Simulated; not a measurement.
# NH3S (triplet): PBE0, B3LYP, r2SCAN0 over a scan of the distance N1–H4 along a hydrogen transfer, cc-pVDZ

Aim: run NH3S (triplet) with these functionals over a scan of the distance N1–H4 along a hydrogen transfer, and hold them against the top wave-function level at the same points.

Program: an electronic-structure code, Gaussian basis. Level of theory: cc-pVDZ, all electrons in the functionals. These are calculated values, not measurements.

Plan: PBE0, B3LYP, r2SCAN0, at 0.942 Å; 1.012 Å; 1.102 Å; 1.191 Å; 1.280 Å; 1.369 Å; 1.459 Å; 1.548 Å; 1.637 Å.

9 further runs of the same task are left out: 1 for a mislabelled method, 8 that didn't finish.

### 1 The geometry

The geometry derives from fragments relaxed apart (PBE0/def2-TZVP) and kept rigid, so it is no stationary point. A hydrogen atom is moved between rigid fragments.

5 atoms, charge 0, spin multiplicity 3.

Atoms are counted from 1 here; the program's logs count them from 0.

Bond lengths: N1–H2 1.012 Å, N1–H3 1.012 Å, N1–H4 1.012 Å. Angles: H2–N1–H3 107.1°, H2–N1–H4 107.1°, H3–N1–H4 107.1°.

No dispersion term is added. B3LYP takes the VWN-RPA correlation.

The geometry shown and the zero of energy belong to the point 1.012 Å. The yardstick, UCCSDT(Q), and other wave-function levels (R restricted, U unrestricted, valence and pair active spaces) come from earlier runs.

### 2 PBE0, 0.942 Å

in.yaml reads:

```yaml
crystal:
  periodic: [false, false, false]
  atoms:
    - {symbol: N, position_ang: [-1.977580, -0.011611, -0.018071]}
    - {symbol: H, position_ang: [-2.274859, 0.956222, -0.018071]}
    - {symbol: H, position_ang: [-2.274859, -0.413910, 0.862188]}
    - {symbol: H, position_ang: [-1.035580, -0.011611, -0.018072]}
    - {symbol: S, position_ang: [1.039420, -0.011610, -0.018072]}
basis:
  gaussian: {orbitals: cc-pVDZ}
magnetization: {spin_polarized: true, initial_magnetization: 2}
hamiltonian: {xc: {name: PBE0}}
output: {orbitals: {seedname: orbitals}}
```

On the command line:

```bash
$ dft run in.yaml --threads 1 --pin off --events-out ev --progress --plain --max-ram 2393MiB
```

The program printed, cut to the lines that bear on the results:

```text
Functional definition: PBE0
  name "PBE0"
  cite "Adamo & Barone, J. Chem. Phys. 110, 6158 (1999) doi:10.1063/1.478522"
  cite "Perdew, Burke & Ernzerhof, Phys. Rev. Lett. 77, 3865 (1996) doi:10.1103/PhysRevLett.77.3865"
  parent pbe
[...]
456 factors; integrals over basis functions are off by at most 1.1e-3 eV
[...]
mean field -12366.04195380 eV, -454.4436597980 hartree, gradient 4.7e-6 eV, S^2 2.003573; 3 other end points of the search recorded, 0 dependent functions left out
reference -12366.04197432 eV, -454.4436605520 hartree; 14, 12 occupied and 33, 35 virtual orbitals, 456 factors
Total energy: -12366.04197432 eV, -454.4436605520 hartree
```

It took 5 s on 1 thread of Arm Neoverse V2, shared host.

From the report: ⟨S²⟩ of the determinant 2.004 (pure triplet: 2.00).

### 3 PBE0, 1.012 Å

in.yaml reads:

```yaml
crystal:
  periodic: [false, false, false]
  atoms:
    - {symbol: N, position_ang: [-1.979026, -0.011611, -0.018071]}
    - {symbol: H, position_ang: [-2.276306, 0.956222, -0.018071]}
    - {symbol: H, position_ang: [-2.276305, -0.413910, 0.862188]}
    - {symbol: H, position_ang: [-0.966566, -0.011611, -0.018072]}
    - {symbol: S, position_ang: [1.037974, -0.011610, -0.018072]}
basis:
  gaussian: {orbitals: cc-pVDZ}
magnetization: {spin_polarized: true, initial_magnetization: 2}
hamiltonian: {xc: {name: PBE0}}
output: {orbitals: {seedname: orbitals}}
```

Launched as before.

The program printed, cut to the lines that bear on the results:

```text
Functional definition: PBE0
  name "PBE0"
  cite "Adamo & Barone, J. Chem. Phys. 110, 6158 (1999) doi:10.1063/1.478522"
  cite "Perdew, Burke & Ernzerhof, Phys. Rev. Lett. 77, 3865 (1996) doi:10.1103/PhysRevLett.77.3865"
  parent pbe
[...]
456 factors; integrals over basis functions are off by at most 1.4e-3 eV
[...]
mean field -12366.20464445 eV, -454.4496385689 hartree, gradient 2.9e-6 eV, S^2 2.004310; 3 other end points of the search recorded, 0 dependent functions left out
reference -12366.20466482 eV, -454.4496393174 hartree; 14, 12 occupied and 33, 35 virtual orbitals, 456 factors
Total energy: -12366.20466482 eV, -454.4496393174 hartree
```

It took 4.9 s on 1 thread of Arm Neoverse V2, shared host.

From the report: ⟨S²⟩ of the determinant 2.004 (pure triplet: 2.00).

### 4 PBE0, 1.102 Å

in.yaml reads:

```yaml
crystal:
  periodic: [false, false, false]
  atoms:
    - {symbol: N, position_ang: [-1.980865, -0.011611, -0.018071]}
    - {symbol: H, position_ang: [-2.278144, 0.956222, -0.018071]}
    - {symbol: H, position_ang: [-2.278144, -0.413910, 0.862188]}
    - {symbol: H, position_ang: [-0.878865, -0.011611, -0.018072]}
    - {symbol: S, position_ang: [1.036135, -0.011610, -0.018072]}
basis:
  gaussian: {orbitals: cc-pVDZ}
magnetization: {spin_polarized: true, initial_magnetization: 2}
hamiltonian: {xc: {name: PBE0}}
output: {forces: true, orbitals: {seedname: orbitals}}
```

Same command.

The program printed:

```text
Functional definition: PBE0
  name "PBE0"
  cite "Adamo & Barone, J. Chem. Phys. 110, 6158 (1999) doi:10.1063/1.478522"
  cite "Perdew, Burke & Ernzerhof, Phys. Rev. Lett. 77, 3865 (1996) doi:10.1103/PhysRevLett.77.3865"
  parent pbe
  parameter a = 0.25
  parameter kappa = 0.804
  parameter beta = 0.06672455060314922
  exchange = (1 - a)*pbe_x(kappa = kappa, mu = beta*pi^2/3) + a*exact_x
  correlation = pbe_c(beta = beta)
457 factors; integrals over basis functions are off by at most 1.7e-3 eV
mean field evaluation 1: about -12360.5491 eV, gradient 3.6e1 eV
mean field evaluation 2: about -12325.6679 eV, gradient 7.4e1 eV
mean field evaluation 4: about -12365.7140 eV, gradient 3.8e0 eV
mean field evaluation 8: about -12365.8959 eV, gradient 4.7e-1 eV
mean field evaluation 16: about -12366.0735 eV, gradient 4.4e-1 eV
mean field evaluation 32: about -12366.0980 eV, gradient 1.0e0 eV
mean field -12366.11646354 eV, -454.4463979801 hartree, gradient 4.4e-6 eV, S^2 2.006326; 3 other end points of the search recorded, 0 dependent functions left out
the calculation of the forces begins
reference -12366.11648367 eV, -454.4463987200 hartree; 14, 12 occupied and 33, 35 virtual orbitals, 457 factors
Total energy: -12366.11648367 eV, -454.4463987200 hartree
Atom 0 at    -1.980865    -0.011611    -0.018071 Å, force     1.726685    -0.412818    -0.642556 eV/Å
Atom 1 at    -2.278144     0.956222    -0.018071 Å, force     0.035261     0.452525     0.134592 eV/Å
Atom 2 at    -2.278144    -0.413910     0.862188 Å, force     0.035261    -0.065687     0.467525 eV/Å
Atom 3 at    -0.878865    -0.011611    -0.018072 Å, force    -2.128862    -0.029535    -0.045971 eV/Å
Atom 4 at     1.036135    -0.011610    -0.018072 Å, force     0.331655     0.055515     0.086409 eV/Å
Dipole moment:    -0.137679     0.164997     0.256819 e Å
```

Wall time 6.5 s (1 thread of Arm Neoverse V2, shared host).

From the report: ⟨S²⟩ of the determinant 2.006 (pure triplet: 2.00).

From 1.012 Å: +8.5 kJ/mol.

Orbitals, density, ELF and potential are computed afterwards from the orbital file.

Frontier orbitals at PBE0/cc-pVDZ (alpha spin), with the share of their density that lies nearest to each atom:

```
orbital  energy (eV)                                  lies on
   HOMO        -7.81                                  S5 97 %
   LUMO         2.02  H2, H3 about 37 % each; N1 13 %; H4 9 %
```

ELF in a plane through or near 4 of the atoms.

Ten even steps from '0' (0.00) to '9' (0.99):
```
0000000000000000000000000000
0000000000000000000000000000
0000000000000000000000000000
0000001211000000000000000000
0000246765200003664100000000
0001568887300026897400000000
0013689998410038999700000000
0013789999412248999600000000
0013787578525668997400000000
0013772735549976773100000000
0013773625549975673100000000
0013787578526668997400000000
0013789999412248999600000000
0013689998410048999600000000
0001568887300026997400000000
0000246765200003664100000000
0000001211000000000000000000
0000000000000000000000000000
0000000000000000000000000000
0000000000000000000000000000
```
The map spans 9.8 Å across and 6.8 Å up, centred on the molecule. Atoms in the plane (x, y in Å): H2 (1.0, -0.8), H3 (1.0, 0.8), H4 (-0.4, 0.0), S5 (-2.3, 0.0).

log10 of the density (e/Å³) in the same plane.

Ten even steps from '0' (-4.0) to '9' (1.9):
```
0000000000000000000000000000
0000000000000000000000000000
0000111111100000110000000000
0001122222211111221100000000
0012333433322233333210000000
0122344444332334444321000000
0123455555444455665421000000
1234556666544556765431000000
1234566766555566765432000000
1234567986656677765432000000
1234567986656677765432000000
1234566766555566765432000000
1234556666544556765431000000
0123455555444455665421000000
0122344444332334444321000000
0012333433322233333210000000
0001122222211111221100000000
0000111111100000110000000000
0000000000000000000000000000
0000000000000000000000000000
```
The map spans 9.8 Å across and 6.8 Å up, centred on the molecule. Atoms in the plane (x, y in Å): H2 (1.0, -0.8), H3 (1.0, 0.8), H4 (-0.4, 0.0), S5 (-2.3, 0.0).

On the surface of density 0.002 e/bohr³ the electrostatic potential runs from -1.59 V near N1 to 1.57 V near H3.

The spin density lies nearest to S5 84 %; N1 8 %; H4 6 %.

### 5 PBE0, 1.191 Å

in.yaml reads:

```yaml
crystal:
  periodic: [false, false, false]
  atoms:
    - {symbol: N, position_ang: [-1.982692, -0.011611, -0.018071]}
    - {symbol: H, position_ang: [-2.279971, 0.956222, -0.018071]}
    - {symbol: H, position_ang: [-2.279971, -0.413910, 0.862188]}
    - {symbol: H, position_ang: [-0.791692, -0.011611, -0.018072]}
    - {symbol: S, position_ang: [1.034308, -0.011610, -0.018072]}
basis:
  gaussian: {orbitals: cc-pVDZ}
magnetization: {spin_polarized: true, initial_magnetization: 2}
hamiltonian: {xc: {name: PBE0}}
output: {forces: true, orbitals: {seedname: orbitals}}
```

Launched as before.

The program printed:

```text
Functional definition: PBE0
  name "PBE0"
  cite "Adamo & Barone, J. Chem. Phys. 110, 6158 (1999) doi:10.1063/1.478522"
  cite "Perdew, Burke & Ernzerhof, Phys. Rev. Lett. 77, 3865 (1996) doi:10.1103/PhysRevLett.77.3865"
  parent pbe
  parameter a = 0.25
  parameter kappa = 0.804
  parameter beta = 0.06672455060314922
  exchange = (1 - a)*pbe_x(kappa = kappa, mu = beta*pi^2/3) + a*exact_x
  correlation = pbe_c(beta = beta)
460 factors; integrals over basis functions are off by at most 1.1e-3 eV
mean field evaluation 1: about -12359.7407 eV, gradient 3.6e1 eV
mean field evaluation 2: about -12322.1505 eV, gradient 7.6e1 eV
mean field evaluation 4: about -12365.4060 eV, gradient 3.4e0 eV
mean field evaluation 8: about -12365.6290 eV, gradient 1.1e0 eV
mean field evaluation 16: about -12365.8570 eV, gradient 3.6e-2 eV
mean field evaluation 32: about -12365.8216 eV, gradient 2.6e0 eV
mean field -12365.87921068 eV, -454.4376790986 hartree, gradient 1.6e-8 eV, S^2 2.010126; 3 other end points of the search recorded, 0 dependent functions left out
the calculation of the forces begins
reference -12365.87923054 eV, -454.4376798285 hartree; 14, 12 occupied and 33, 35 virtual orbitals, 460 factors
Total energy: -12365.87923054 eV, -454.4376798285 hartree
Atom 0 at    -1.982692    -0.011611    -0.018071 Å, force     2.719450    -0.524026    -0.815653 eV/Å
Atom 1 at    -2.279971     0.956222    -0.018071 Å, force     0.064326     0.545544     0.171572 eV/Å
Atom 2 at    -2.279971    -0.413910     0.862188 Å, force     0.064326    -0.070719     0.567498 eV/Å
Atom 3 at    -0.791692    -0.011611    -0.018072 Å, force    -2.949133    -0.015935    -0.024801 eV/Å
Atom 4 at     1.034308    -0.011610    -0.018072 Å, force     0.101031     0.065135     0.101384 eV/Å
Dipole moment:    -0.230499     0.165754     0.257998 e Å
```

Wall time 7.5 s (1 thread of Arm Neoverse V2, shared host).

From the report: ⟨S²⟩ of the determinant 2.010 (pure triplet: 2.00).

From 1.012 Å: +31.4 kJ/mol.

### 6 PBE0, 1.280 Å

in.yaml reads:

```yaml
crystal:
  periodic: [false, false, false]
  atoms:
    - {symbol: N, position_ang: [-1.984519, -0.011611, -0.018071]}
    - {symbol: H, position_ang: [-2.281799, 0.956222, -0.018071]}
    - {symbol: H, position_ang: [-2.281798, -0.413910, 0.862188]}
    - {symbol: H, position_ang: [-0.704519, -0.011611, -0.018072]}
    - {symbol: S, position_ang: [1.032481, -0.011610, -0.018072]}
basis:
  gaussian: {orbitals: cc-pVDZ}
magnetization: {spin_polarized: true, initial_magnetization: 2}
hamiltonian: {xc: {name: PBE0}}
output: {forces: true, orbitals: {seedname: orbitals}}
```

Same command.

The program printed:

```text
Functional definition: PBE0
  name "PBE0"
  cite "Adamo & Barone, J. Chem. Phys. 110, 6158 (1999) doi:10.1063/1.478522"
  cite "Perdew, Burke & Ernzerhof, Phys. Rev. Lett. 77, 3865 (1996) doi:10.1103/PhysRevLett.77.3865"
  parent pbe
  parameter a = 0.25
  parameter kappa = 0.804
  parameter beta = 0.06672455060314922
  exchange = (1 - a)*pbe_x(kappa = kappa, mu = beta*pi^2/3) + a*exact_x
  correlation = pbe_c(beta = beta)
462 factors; integrals over basis functions are off by at most 1.1e-3 eV
mean field evaluation 1: about -12358.6437 eV, gradient 3.8e1 eV
mean field evaluation 2: about -12318.4347 eV, gradient 7.9e1 eV
mean field evaluation 4: about -12364.9783 eV, gradient 5.4e0 eV
mean field evaluation 8: about -12365.3670 eV, gradient 1.1e0 eV
mean field evaluation 16: about -12365.6091 eV, gradient 3.5e-1 eV
mean field evaluation 32: about -12365.6121 eV, gradient 3.7e-1 eV
mean field evaluation 64: about -12365.6285 eV, gradient 3.5e-2 eV
mean field -12365.62961931 eV, -454.4285067847 hartree, gradient 6.8e-9 eV, S^2 2.014726; 3 other end points of the search recorded, 0 dependent functions left out
the calculation of the forces begins
reference -12365.62963891 eV, -454.4285075051 hartree; 14, 12 occupied and 33, 35 virtual orbitals, 462 factors
Total energy: -12365.62963891 eV, -454.4285075051 hartree
Atom 0 at    -1.984519    -0.011611    -0.018071 Å, force     2.686577    -0.604359    -0.940693 eV/Å
Atom 1 at    -2.281799     0.956222    -0.018071 Å, force     0.036331     0.636213     0.205093 eV/Å
Atom 2 at    -2.281798    -0.413910     0.862188 Å, force     0.036332    -0.077920     0.663897 eV/Å
Atom 3 at    -0.704519    -0.011611    -0.018072 Å, force    -2.488209    -0.027368    -0.042596 eV/Å
Atom 4 at     1.032481    -0.011610    -0.018072 Å, force    -0.271031     0.073433     0.114299 eV/Å
Dipole moment:    -0.345218     0.166628     0.259358 e Å
```

Run time: 7.5 s. Hardware: 1 thread of Arm Neoverse V2, shared host.

From the report: ⟨S²⟩ of the determinant 2.015 (pure triplet: 2.00).

From 1.012 Å: +55.5 kJ/mol.

### 7 PBE0, 1.369 Å

in.yaml reads:

```yaml
crystal:
  periodic: [false, false, false]
  atoms:
    - {symbol: N, position_ang: [-1.986346, -0.011611, -0.018071]}
    - {symbol: H, position_ang: [-2.283626, 0.956222, -0.018071]}
    - {symbol: H, position_ang: [-2.283625, -0.413910, 0.862188]}
    - {symbol: H, position_ang: [-0.617346, -0.011611, -0.018072]}
    - {symbol: S, position_ang: [1.030654, -0.011610, -0.018072]}
basis:
  gaussian: {orbitals: cc-pVDZ}
magnetization: {spin_polarized: true, initial_magnetization: 2}
hamiltonian: {xc: {name: PBE0}}
output: {forces: true, orbitals: {seedname: orbitals}}
```

The command is unchanged.

The program printed:

```text
Functional definition: PBE0
  name "PBE0"
  cite "Adamo & Barone, J. Chem. Phys. 110, 6158 (1999) doi:10.1063/1.478522"
  cite "Perdew, Burke & Ernzerhof, Phys. Rev. Lett. 77, 3865 (1996) doi:10.1103/PhysRevLett.77.3865"
  parent pbe
  parameter a = 0.25
  parameter kappa = 0.804
  parameter beta = 0.06672455060314922
  exchange = (1 - a)*pbe_x(kappa = kappa, mu = beta*pi^2/3) + a*exact_x
  correlation = pbe_c(beta = beta)
460 factors; integrals over basis functions are off by at most 1.7e-3 eV
mean field evaluation 1: about -12357.3954 eV, gradient 3.9e1 eV
mean field evaluation 2: about -12314.1968 eV, gradient 8.2e1 eV
mean field evaluation 4: about -12362.9920 eV, gradient 1.8e1 eV
mean field evaluation 8: about -12365.2653 eV, gradient 1.0e0 eV
mean field evaluation 16: about -12365.4410 eV, gradient 1.2e-1 eV
mean field evaluation 32: about -12365.4420 eV, gradient 3.7e-1 eV
mean field evaluation 64: about -12365.3956 eV, gradient 3.0e0 eV
mean field -12365.45703141 eV, -454.4221642967 hartree, gradient 5.3e-6 eV, S^2 2.016420; 3 other end points of the search recorded, 0 dependent functions left out
the calculation of the forces begins
reference -12365.45705083 eV, -454.4221650103 hartree; 14, 12 occupied and 33, 35 virtual orbitals, 460 factors
Total energy: -12365.45705083 eV, -454.4221650103 hartree
Atom 0 at    -1.986346    -0.011611    -0.018071 Å, force     2.096101    -0.643186    -1.001128 eV/Å
Atom 1 at    -2.283626     0.956222    -0.018071 Å, force    -0.049282     0.710126     0.226860 eV/Å
Atom 2 at    -2.283625    -0.413910     0.862188 Å, force    -0.049282    -0.088846     0.740169 eV/Å
Atom 3 at    -0.617346    -0.011611    -0.018072 Å, force    -1.337811    -0.055056    -0.085694 eV/Å
Atom 4 at     1.030654    -0.011610    -0.018072 Å, force    -0.659727     0.076962     0.119793 eV/Å
Dipole moment:    -0.459895     0.167335     0.260458 e Å
```

Run time: 7 s. Hardware: 1 thread of Arm Neoverse V2, shared host.

From the report: ⟨S²⟩ of the determinant 2.016 (pure triplet: 2.00).

From 1.012 Å: +72.1 kJ/mol.

The fields below are evaluated on a grid from the run's orbitals.

Frontier orbitals at PBE0/cc-pVDZ (alpha spin), with the share of their density that lies nearest to each atom:

```
orbital  energy (eV)                                  lies on
   HOMO        -7.30                          S5 93 %; H4 7 %
   LUMO         1.53  H2, H3 about 36 % each; N1 14 %; H4 9 %
```

ELF in a plane through or near 5 of the atoms.

Ten even steps from ' ' (0.00) to '@' (0.97):
```
                                                        
                                                        
                                                        
            ..::....                                    
        ::==**##**++::        ..==++--..                
      ..++##%%%%%%##--      ..==%%%%##==                
    ..--##%%@@@@@@%%==..    ::**@@@@@@**                
    ..==##@@@@@@@@%%++--::::==##@@@@%%**                
    ::==##@@##++**%%******++**##@@@@##==                
    ::==##%%::##::++%%@@@@%%##====**==..                
    ::==##%%::++::++%%@@@@%%##----**==..                
    ::==##@@%%**##%%******++**##@@@@##==                
    ..==##@@@@@@@@%%++--::::==##@@@@%%**                
    ..--##%%@@@@@@%%==..    ::**@@@@%%**                
      ..++##%%%%%%##--      ..--##%%##==                
        ::==**##**++::        ..==++--..                
            ..::....                                    
                                                        
                                                        
                                                        
```
The map spans 9.7 Å across and 6.8 Å up, centred on the molecule. Atoms in the plane (x, y in Å): N1 (0.7, 0.0), H2 (1.1, -0.8), H3 (1.1, 0.8), H4 (-0.6, 0.0), S5 (-2.3, 0.0).

On the surface of density 0.002 e/bohr³ the electrostatic potential runs from -1.13 V near N1 to 1.90 V near H3.

The spin density lies nearest to S5 62 %; N1 24 %; H4 9 %.

### 8 PBE0, 1.459 Å

in.yaml reads:

```yaml
crystal:
  periodic: [false, false, false]
  atoms:
    - {symbol: N, position_ang: [-1.988194, -0.011611, -0.018071]}
    - {symbol: H, position_ang: [-2.285474, 0.956222, -0.018071]}
    - {symbol: H, position_ang: [-2.285473, -0.413910, 0.862188]}
    - {symbol: H, position_ang: [-0.529194, -0.011611, -0.018072]}
    - {symbol: S, position_ang: [1.028806, -0.011610, -0.018072]}
basis:
  gaussian: {orbitals: cc-pVDZ}
magnetization: {spin_polarized: true, initial_magnetization: 2}
hamiltonian: {xc: {name: PBE0}}
output: {forces: true, orbitals: {seedname: orbitals}}
```

Launched as before.

The program printed:

```text
Functional definition: PBE0
  name "PBE0"
  cite "Adamo & Barone, J. Chem. Phys. 110, 6158 (1999) doi:10.1063/1.478522"
  cite "Perdew, Burke & Ernzerhof, Phys. Rev. Lett. 77, 3865 (1996) doi:10.1103/PhysRevLett.77.3865"
  parent pbe
  parameter a = 0.25
  parameter kappa = 0.804
  parameter beta = 0.06672455060314922
  exchange = (1 - a)*pbe_x(kappa = kappa, mu = beta*pi^2/3) + a*exact_x
  correlation = pbe_c(beta = beta)
461 factors; integrals over basis functions are off by at most 1.4e-3 eV
mean field evaluation 1: about -12356.1177 eV, gradient 4.1e1 eV
mean field evaluation 2: about -12309.4359 eV, gradient 8.5e1 eV
mean field evaluation 4: about -12362.2177 eV, gradient 2.0e1 eV
mean field evaluation 8: about -12365.2712 eV, gradient 6.2e-1 eV
mean field evaluation 16: about -12365.3747 eV, gradient 1.9e-2 eV
mean field evaluation 32: about -12365.3749 eV, gradient 9.4e-2 eV
mean field evaluation 64: about -12365.3875 eV, gradient 3.2e-2 eV
mean field -12365.38832519 eV, -454.4196393895 hartree, gradient 6.4e-9 eV, S^2 2.013749; 3 other end points of the search recorded, 0 dependent functions left out
the calculation of the forces begins
reference -12365.38834455 eV, -454.4196401009 hartree; 14, 12 occupied and 33, 35 virtual orbitals, 461 factors
Total energy: -12365.38834455 eV, -454.4196401009 hartree
Atom 0 at    -1.988194    -0.011611    -0.018071 Å, force     1.387198    -0.649142    -1.010397 eV/Å
Atom 1 at    -2.285474     0.956222    -0.018071 Å, force    -0.162692     0.757242     0.235508 eV/Å
Atom 2 at    -2.285473    -0.413910     0.862188 Å, force    -0.162691    -0.100565     0.786617 eV/Å
Atom 3 at    -0.529194    -0.011611    -0.018072 Å, force    -0.270425    -0.080837    -0.125824 eV/Å
Atom 4 at     1.028806    -0.011610    -0.018072 Å, force    -0.791389     0.073301     0.114095 eV/Å
Dipole moment:    -0.543104     0.167880     0.261308 e Å
```

Run time: 8 s. Hardware: 1 thread of Arm Neoverse V2, shared host.

From the report: ⟨S²⟩ of the determinant 2.014 (pure triplet: 2.00).

From 1.012 Å: +78.8 kJ/mol.

(Part 1 of 3 ends here.)
